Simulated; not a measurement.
Screening note. A storage capacitor needs a fixed capacitance, and at a given film thickness the permittivity sets the area; how thin a film may be depends on its barriers, which grow with the gap.

The yardstick is sapphire. Film 5 nm, capacitance 10 fF, 0.6 V across it, a pillar 20 nm in diameter (0.0628 μm around).

Levels of theory: ε₀: PBE, linear response, mean over directions (which differ by under 30 %); gap: HSE06, on its own or a semilocal cell; the largest Born charge: PBE, a third of the trace, mean by element. Cells of the HSE06 gaps: its own cell for AlN, sapphire, LaAlO3, ZnS, BaF2, CsI, SrCl2, CsBr, CdF2; the r²SCAN cell for CaF2, CsCl.

Runs started from generated or typed cells of the structure named: AlN; ZnS; CaF2 (for some of its values); CsCl (for some of its values). Over 15 meV/atom above the lowest phase of their formula at hand: AlN (24 meV/atom, r²SCAN). Spin–orbit coupling is left out unless named; in separate runs it moves the gap by CsI −0.23 eV (r²SCAN), CsCl −0.06 eV (r²SCAN), CsBr −0.17 eV (r²SCAN); it moves the gap of BaF2, SrCl2, CdF2 by under 0.05 eV; no shift is given for LaAlO3.

Definitions used: C/A = 8.854 ε₀/t; height = C/(C/A)/perimeter; equivalent oxide thickness = 3.9 t/ε₀; charge = (C/A) × V, with 1 fF·V/μm² = 0.1 μC/cm².

| crystal | ε₀ (static) | E_g (eV) | largest Born charge (e) | measured ε₀ | capacitance (fF/μm²) | pillar height (μm) | EOT (nm) | charge (μC/cm²) |
|---|---|---|---|---|---|---|---|---|
| AlN (zinc blende) | 8.66 | 4.56 | 2.5 | – | 15.34 | 10 | 2.25 | 0.92 |
| sapphire (α-Al2O3), reference | 11.0 | 8.16 | 3.0 | – | 19.48 | 8.2 | 1.77 | 1.2 |
| LaAlO3 (R-3c) | 29.8 | 5.46 | 4.4 | – | (withheld) | (withheld) | (withheld) | (withheld) |
| ZnS (zinc blende) | 9.38 | 3.28 | 2.0 | 8 | 16.61 | 9.6 | 2.08 | 1.00 |
| BaF2 (fluorite) | 9.12 | 8.74 | 2.6 | – | 16.15 | 9.9 | 2.14 | 0.97 |
| CaF2 (fluorite) | 8.73 | 9.45 | 2.4 | – | 15.46 | 10 | 2.23 | 0.93 |
| CsI (CsCl type) | 9.25 | 4.73 | 1.3 | – | 16.38 | 9.7 | 2.11 | 0.98 |
| SrCl2 (fluorite) | 8.55 | 6.57 | 2.5 | – | (withheld) | (withheld) | (withheld) | (withheld) |
| CsCl (CsCl type) | 10.3 | 6.53 | 1.3 | 7.20 | 18.24 | 8.7 | 1.89 | 1.1 |
| CsBr (CsCl type) | 9.63 | 5.50 | 1.3 | 6.50 | (withheld) | (withheld) | (withheld) | (withheld) |
| CdF2 (fluorite) | 9.81 | 5.14 | 2.5 | 8.10 | 17.37 | 9.2 | 1.99 | 1.0 |

### Question
What belongs in the gaps?

### Answer

- SrCl2: C/A = 8.854 × 8.55/5 = 15.14 fF/μm²; pillar height: 10/15.14/0.0628 = 11 μm; EOT: 3.9 × 5/8.55 = 2.28 nm; charge: 0.1 × 15.14 × 0.6 = 0.91 μC/cm².
- LaAlO3: C/A = 8.854 × 29.8/5 = 52.77 fF/μm²; pillar height: 10/52.77/0.0628 = 3.0 μm; EOT: 3.9 × 5/29.8 = 0.65 nm; charge: 0.1 × 52.77 × 0.6 = 3.2 μC/cm².
- CsBr: C/A = 8.854 × 9.63/5 = 17.05 fF/μm²; pillar height: 10/17.05/0.0628 = 9.3 μm; EOT: 3.9 × 5/9.63 = 2.02 nm; charge: 0.1 × 17.05 × 0.6 = 1.0 μC/cm².

Ranking by pillar height, lowest first: LaAlO3 (3.0 ± 1.1), sapphire (8.2 ± 2.9) ≈ CsCl (8.7 ± 3.1) ≈ CdF2 (9.2 ± 3.3) ≈ CsBr (9.3 ± 3.3) ≈ ZnS (9.6 ± 3.4) ≈ CsI (9.7 ± 3.5) ≈ BaF2 (9.9 ± 3.5) ≈ AlN (10 ± 3.7) ≈ CaF2 (10 ± 3.7) ≈ SrCl2 (11 ± 3.7). The ± follows from allowances picked for this note (ε₀ 35 %, the root-mean-square miss of the measured rows, 6 % for the model), carried to first order and added in quadrature; ≈ joins neighbours closer than their two ± added in quadrature. On this figure 1 of 10 candidates do clearly better than the reference.

ε₀, computed minus measured: ZnS +17 %, CsCl +43 %, CsBr +48 %, CdF2 +21 %.

ε₀ near a polar instability depends steeply on volume, functional and temperature; interfacial dead layers lower it in films, and curvature is ignored. HSE06 gaps come from coarse meshes and special points. Where several phases of a formula are at hand, those over 0.1 eV/atom above the lowest were not drawn (by r²SCAN where it compared them, else by the largest value; a layered or molecular lowest phase counts only with a dispersion term); other phases could lie lower still. Crystals of Pb, Bi, Tl or Hg, those whose gap spin–orbit coupling moves by over 0.3 eV, and those of Te, I or Sb with no such test at hand were not drawn. Rows are perfect crystals in the structures named, stable or not; films, defects and interfaces will differ. Rows were sampled with a lean to familiar crystals, related or not, whatever their agreement with measurement; tables with many equal figures were not kept. Limits of the draw: gap over 2.8 eV, ε₀ of 8 to 250, no mode under 5 cm⁻¹; for ε, a gap over 0.5 eV at its level, values under 300, no layered crystals; no unfamiliar magnets, and cubic perovskites only if shown or known to be stable. As a rule kept out of such tables: 4f compounds, open-shell compounds run without a Hubbard term, cells found unstable in the tests at hand, cells close to a higher symmetry, and runs set to a pressure or over 12 % in volume from the crystal's fullest run. A dash marks a value that is not given here.

A measured value of the kinds listed is shown where the reference table holds a checked lead value of that kind for the structure, not marked there as doubtful, approximate or recalled, whatever its agreement with ours; values from the Materials Project, the COD, web pages and sources after 2024 are not used, and direct gaps only where our runs find the gap direct. Sources of the measured entries: ZnS ε₀ (room temperature; 300 K), CdF2 ε₀ (room temperature; 300 K), as given in arXiv:1907.03971. CsCl ε₀ (room temperature), as given in Hong et al. 2013, arXiv:1307.0132. CsBr ε₀ (temperature not stated), as given in Stupka 2014, arXiv:1601.08107. Differences from them hold thermal and zero-point effects unless the basis says static lattice.
